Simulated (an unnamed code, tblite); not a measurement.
# The cluster Ca2Si−: rung by rung

How do method and basis change the picture of the cluster Ca2Si− (doublet)?

Program: unnamed code, Gaussian basis. Level of theory: as each input shows. These are calculated values, not measurements.

Levels to be run: GFN2-xTB, PBE-D4/def2-TZVPD, r2SCAN-D4/def2-TZVPD, HSE06-D4/def2-TZVPD, PBE-QIDH/def2-TZVPD, CAM-B3LYP-D4/def2-TZVPD, ωB97M-V/def2-TZVPD, B2PLYP/def2-TZVPD, PBE-D4/def2-SVPD, PBE0-D4/def2-SVPD, HF/STO-3G, CCSD(T)/def2-TZVPPD, MP2/def2-TZVPD, RPA/def2-TZVPD.

1 further run of the same task is left out (set aside as unsound or not needed). Runs told in other sessions of the task aren't counted.

### Step 1. The structure

The geometry is that of the doublet, from an earlier relaxation (B3LYP-D4/def2-TZVPD). At that level it is the lowest of the isomers that a small search found.

3 atoms, charge -1, spin multiplicity 2.

Bond lengths: Ca1–Si3 2.748 Å, Ca2–Si3 2.748 Å. Angles: Ca1–Si3–Ca2 83.0°.

The ion is computed in the gas phase, without counter-ions or solvent.

PBE0-D4/def2-TZVPD was run before; its log isn't repeated, and its numbers join the tables.

### Step 2. GFN2-xTB

Tight binding, by tblite at 300 K electronic temperature and without a spin-polarisation term:

```python
tblite.interface.Calculator('GFN2-xTB', numbers, positions, charge=-1, uhf=1).singlepoint()
```

Energy -97.7410 eV.

### Step 3. PBE-D4/def2-TZVPD

start.molden holds the orbitals of an earlier run on this state, given as this run's starting guess.

in.yaml reads:

```yaml
crystal:
  periodic: [false, false, false]
  atoms:
    - {symbol: Ca, position_ang: [0.013977, -0.037508, 0.003823]}
    - {symbol: Ca, position_ang: [-0.872322, 0.163201, 3.529993]}
    - {symbol: Si, position_ang: [0.264944, -1.853993, 2.050484]}
basis:
  gaussian: {orbitals: def2-TZVPD, initial_orbitals: start.molden}
total_charge: -1
magnetization: {spin_polarized: true, initial_magnetization: 1}
hamiltonian: {xc: pbe, dispersion: d4}
scf: {omitted_lower_state_checks: [starts]}
output: {orbitals: {seedname: orbitals}}
```

On the command line:

```console
dft run in.yaml --threads 4 --pin off --events-out ev --progress --plain --max-ram 3916MiB
```

The log of the run:

```text
Functional definition: PBE
  name "PBE"
  cite "Perdew, Burke & Ernzerhof, Phys. Rev. Lett. 77, 3865 (1996) doi:10.1103/PhysRevLett.77.3865"
  parent pbe
  parameter kappa = 0.804
  parameter beta = 0.06672455060314922
  exchange = pbe_x(kappa = kappa, mu = beta*pi^2/3)
  correlation = pbe_c(beta = beta)
these checks for a lower state are left out or cut short: starts
1009 factors; their error is unknown
mean field evaluation 1: about -44736.7913 eV, gradient 6.0e0 eV
mean field evaluation 2: about -44736.8942 eV, gradient 2.6e-1 eV
mean field evaluation 4: about -44736.8288 eV, gradient 1.5e-1 eV
mean field evaluation 8: about -44736.8304 eV, gradient 6.5e-4 eV
mean field -44736.83035148 eV, -1644.0481917040 hartree, gradient 8.2e-6 eV, S^2 0.759118; 0 other end points of the search recorded, 0 dependent functions left out
reference -44736.83038122 eV, -1644.0481927971 hartree; 28, 27 occupied and 87, 88 virtual orbitals, 1009 factors
Total energy: -44736.92103772 eV, -1644.0515243620 hartree
Checks for a lower state left out: starts
```

Wall time 4 s (4 threads of Arm Neoverse V1, shared host).

HOMO 0.53 eV, LUMO 0.88 eV (over both spins); ⟨S²⟩ 0.759 (pure: 0.75). Doubts: highest occupied level lies above zero.

### Step 4. r2SCAN-D4/def2-TZVPD

Changes to in.yaml since step 3:

```diff
@@ -10,3 +10,3 @@
 magnetization: {spin_polarized: true, initial_magnetization: 1}
-hamiltonian: {xc: pbe, dispersion: d4}
+hamiltonian: {xc: r2scan, dispersion: d4}
 scf: {omitted_lower_state_checks: [starts]}
```

Launched as before.

The log of the run (excerpt; [...] marks lines left out):

```text
Functional definition: r2SCAN
  name "r2SCAN"
  cite "Furness, Kaplan, Ning, Perdew & Sun, J. Phys. Chem. Lett. 11, 8208 (2020) doi:10.1021/acs.jpclett.0c02405"
  cite "Furness, Kaplan, Ning, Perdew & Sun, J. Phys. Chem. Lett. 11, 9248 (2020) doi:10.1021/acs.jpclett.0c03077"
  parent r2scan
[...]
1009 factors; their error is unknown
[...]
mean field -44749.81435478 eV, -1644.5253450247 hartree, gradient 8.4e-6 eV, S^2 1.137372; 0 other end points of the search recorded, 0 dependent functions left out
reference -44749.81439595 eV, -1644.5253465375 hartree; 28, 27 occupied and 87, 88 virtual orbitals, 1009 factors
Total energy: -44749.82933633 eV, -1644.5258955863 hartree
Checks for a lower state left out: starts
```

It took 17 s on 4 threads of Arm Neoverse V1, shared host.

From the report: HOMO 0.27 eV, LUMO 0.86 eV (over both spins); ⟨S²⟩ 1.137 (pure: 0.75). Doubts: spin contamination, highest occupied level lies above zero.

### Step 5. HSE06-D4/def2-TZVPD

Changes to in.yaml since step 4:

```diff
@@ -10,4 +10,4 @@
 magnetization: {spin_polarized: true, initial_magnetization: 1}
-hamiltonian: {xc: r2scan, dispersion: d4}
+hamiltonian: {xc: hse06, dispersion: d4}
 scf: {omitted_lower_state_checks: [starts]}
-output: {orbitals: {seedname: orbitals}}
+output: {forces: true, orbitals: {seedname: orbitals}}
```

Same command.

The log of the run (excerpt; [...] marks lines left out):

```text
Functional definition: HSE06
  name "HSE06"
  cite "Heyd, Scuseria & Ernzerhof, J. Chem. Phys. 118, 8207 (2003) doi:10.1063/1.1564060"
  cite "Krukau, Vydrov, Izmaylov & Scuseria, J. Chem. Phys. 125, 224106 (2006) doi:10.1063/1.2404663"
  cite "Heyd & Scuseria, J. Chem. Phys. 120, 7274 (2004) doi:10.1063/1.1668634"
  cite "Ernzerhof & Perdew, J. Chem. Phys. 109, 3313 (1998) doi:10.1063/1.476928"
  cite "Perdew, Burke & Ernzerhof, Phys. Rev. Lett. 77, 3865 (1996) doi:10.1103/PhysRevLett.77.3865"
  parent pbe
[...]
  # The whole range is PBE's own exchange, as in plane waves. The composition of these papers is wPBEh.
[...]
1028 factors; integrals over basis functions are off by at most 5.8e-4 eV
122 factors; integrals over basis functions are off by at most 4.6e-6 eV
[...]
mean field -44739.08283907 eV, -1644.1309690962 hartree, gradient 3.9e-6 eV, S^2 0.856688; 0 other end points of the search recorded, 0 dependent functions left out
[...]
reference -44739.08286960 eV, -1644.1309702181 hartree; 28, 27 occupied and 87, 88 virtual orbitals, 1028 factors
Total energy: -44739.15938941 eV, -1644.1337822694 hartree
Atom 0 at     0.013977    -0.037508     0.003823 Å, force     0.000165    -0.028910     0.049309 eV/Å
Atom 1 at    -0.872322     0.163201     3.529993 Å, force     0.022613    -0.033994    -0.040003 eV/Å
Atom 2 at     0.264944    -1.853993     2.050484 Å, force    -0.022778     0.062903    -0.009306 eV/Å
Dipole moment:    -0.167767     0.463298    -0.068539 e Å
Checks for a lower state left out: starts
```

Run time: 7 s. Hardware: 4 threads of Arm Neoverse V1, shared host.

From the report: HOMO 0.19 eV, LUMO 0.93 eV (over both spins); ⟨S²⟩ 0.857 (pure: 0.75). Doubts: highest occupied level lies above zero.

### Step 6. PBE-QIDH/def2-TZVPD

Changes to in.yaml since step 5:

```diff
@@ -10,4 +10,3 @@
 magnetization: {spin_polarized: true, initial_magnetization: 1}
-hamiltonian: {xc: hse06, dispersion: d4}
+hamiltonian: {xc: {name: PBE-QIDH}}
 scf: {omitted_lower_state_checks: [starts]}
-output: {forces: true, orbitals: {seedname: orbitals}}
```

Same command.

The log of the run (excerpt; [...] marks lines left out):

```text
Functional definition: PBE-QIDH
  name "PBE-QIDH"
  cite "Brémond, Sancho-García, Pérez-Jiménez & Adamo, J. Chem. Phys. 141, 031101 (2014) doi:10.1063/1.4890314"
  cite "Perdew, Burke & Ernzerhof, Phys. Rev. Lett. 77, 3865 (1996) doi:10.1103/PhysRevLett.77.3865"
[...]
1028 factors; integrals over basis functions are off by at most 5.8e-4 eV
[...]
mean field -44726.20232961 eV, -1643.6576191043 hartree, gradient 7.0e-8 eV, S^2 1.968487; 1 other end points of the search recorded, 0 dependent functions left out
15 core orbitals not correlated: weight in the atoms' cores, before any rotation towards them, 1.000 or more for the frozen orbitals, at most 0.000 for the correlated occupied ones
reference -44726.20233967 eV, -1643.6576194742 hartree; 13, 12 occupied and 87, 88 virtual orbitals, 1028 factors
second order -15.39772464 eV of doubles, -0.00000000 eV of singles
Total energy: -44731.33491455 eV, -1643.8462381220 hartree
Checks for a lower state left out: starts
```

Run time: 16 s. Hardware: 4 threads of Arm Neoverse V1, shared host.

⟨S²⟩ 1.968 (pure: 0.75); the next solution that the search met lies 0.026 eV higher. Doubts: spin contamination.

### Step 7. CAM-B3LYP-D4/def2-TZVPD

Changes to in.yaml since step 6:

```diff
@@ -10,3 +10,4 @@
 magnetization: {spin_polarized: true, initial_magnetization: 1}
-hamiltonian: {xc: {name: PBE-QIDH}}
+hamiltonian: {xc: {name: CAM-B3LYP}, dispersion: d4}
 scf: {omitted_lower_state_checks: [starts]}
+output: {orbitals: {seedname: orbitals}}
```

Launched as before.

The log of the run (excerpt; [...] marks lines left out):

```text
Functional definition: CAM-B3LYP
  name "CAM-B3LYP"
  cite "Yanai, Tew & Handy, Chem. Phys. Lett. 393, 51 (2004) doi:10.1016/j.cplett.2004.06.011"
  cite "Iikura, Tsuneda, Yanai & Hirao, J. Chem. Phys. 115, 3540 (2001) doi:10.1063/1.1383587"
  cite "Becke, Phys. Rev. A 38, 3098 (1988) doi:10.1103/PhysRevA.38.3098"
  cite "Lee, Yang & Parr, Phys. Rev. B 37, 785 (1988) doi:10.1103/PhysRevB.37.785"
  cite "Vosko, Wilk & Nusair, Can. J. Phys. 58, 1200 (1980) doi:10.1139/p80-159"
[...]
  # Exact exchange under (alpha + beta erf(omega r))/r, Becke's under what is left of 1/r.
[...]
1028 factors; integrals over basis functions are off by at most 5.8e-4 eV
327 factors; integrals over basis functions are off by at most 2.5e-5 eV
[...]
mean field -44753.66758346 eV, -1644.6669485667 hartree, gradient 9.0e-6 eV, S^2 1.242551; 1 other end points of the search recorded, 0 dependent functions left out
reference -44753.66766906 eV, -1644.6669517126 hartree; 28, 27 occupied and 87, 88 virtual orbitals, 1028 factors
Total energy: -44753.75200812 eV, -1644.6700511159 hartree
Checks for a lower state left out: starts
```

Run time: 13 s. Hardware: 4 threads of Arm Neoverse V1, shared host.

HOMO -1.07 eV, LUMO 2.06 eV (over both spins); ⟨S²⟩ 1.243 (pure: 0.75). Doubts: spin contamination.

### Step 8. ωB97M-V/def2-TZVPD

Changes to in.yaml since step 7:

```diff
@@ -10,3 +10,3 @@
 magnetization: {spin_polarized: true, initial_magnetization: 1}
-hamiltonian: {xc: {name: CAM-B3LYP}, dispersion: d4}
+hamiltonian: {xc: {name: wB97M-V}}
 scf: {omitted_lower_state_checks: [starts]}
```

The command is unchanged.

The log of the run (excerpt; [...] marks lines left out):

```text
Functional definition: wB97M-V
  name "wB97M-V"
  cite "Mardirossian & Head-Gordon, J. Chem. Phys. 144, 214110 (2016) doi:10.1063/1.4952647"
  cite "Becke, J. Chem. Phys. 107, 8554 (1997) doi:10.1063/1.475007"
  cite "Vydrov & Van Voorhis, J. Chem. Phys. 133, 244103 (2010) doi:10.1063/1.3521275"
  # Of w^i u^j: cxij and so on, Table III.
[...]
  gx(w, u) = 1 - cx + cx01*u + cx10*w
  gss(w, u) = css00 + css04*u^4 + css10*w + css20*w^2 + css43*w^4*u^3
  gos(w, u) = cos00 + cos10*w + (cos20 + cos21*u)*w^2 + (cos60 + cos61*u)*w^6
[...]
      + integral(e_c_pw_mod_opposite_spin*gos(b97_w_opposite, b97_u_opposite)) + vv10(b, c)
[...]
1028 factors; integrals over basis functions are off by at most 5.8e-4 eV
308 factors; integrals over basis functions are off by at most 2.4e-5 eV
[...]
mean field -44750.02038163 eV, -1644.5329163716 hartree, gradient 3.0e-6 eV, S^2 0.796919; 0 other end points of the search recorded, 0 dependent functions left out
reference -44750.02041252 eV, -1644.5329175067 hartree; 28, 27 occupied and 87, 88 virtual orbitals, 1028 factors
Total energy: -44750.02041252 eV, -1644.5329175067 hartree
Checks for a lower state left out: starts
```

Wall time 22 s (4 threads of Arm Neoverse V1, shared host); peak memory 0.64 GiB.

HOMO -1.37 eV, LUMO 2.31 eV (over both spins); ⟨S²⟩ 0.797 (pure: 0.75).

### Step 9. B2PLYP/def2-TZVPD

Changes to in.yaml since step 8:

```diff
@@ -10,4 +10,3 @@
 magnetization: {spin_polarized: true, initial_magnetization: 1}
-hamiltonian: {xc: {name: wB97M-V}}
+hamiltonian: {xc: {name: B2PLYP}}
 scf: {omitted_lower_state_checks: [starts]}
-output: {orbitals: {seedname: orbitals}}
```

Same command.

The log of the run (excerpt; [...] marks lines left out):

```text
Functional definition: B2PLYP
  name "B2PLYP"
  cite "Grimme, J. Chem. Phys. 124, 034108 (2006) doi:10.1063/1.2148954"
  cite "Becke, Phys. Rev. A 38, 3098 (1988) doi:10.1103/PhysRevA.38.3098"
  cite "Lee, Yang & Parr, Phys. Rev. B 37, 785 (1988) doi:10.1103/PhysRevB.37.785"
[...]
1028 factors; integrals over basis functions are off by at most 5.8e-4 eV
[...]
mean field -44736.05830703 eV, -1644.0198195940 hartree, gradient 3.9e-7 eV, S^2 1.601569; 1 other end points of the search recorded, 0 dependent functions left out
15 core orbitals not correlated: weight in the atoms' cores, before any rotation towards them, 1.000 or more for the frozen orbitals, at most 0.000 for the correlated occupied ones
reference -44736.05841758 eV, -1644.0198236566 hartree; 13, 12 occupied and 87, 88 virtual orbitals, 1028 factors
second order -17.45327671 eV of doubles, -0.00000000 eV of singles
Total energy: -44740.77080229 eV, -1644.1930006007 hartree
Checks for a lower state left out: starts
```

Run time: 16 s. Hardware: 4 threads of Arm Neoverse V1, shared host.

From the report: ⟨S²⟩ 1.602 (pure: 0.75); the next solution that the search met lies 0.008 eV higher. Doubts: spin contamination.

(Continued in part 2 of 2.)
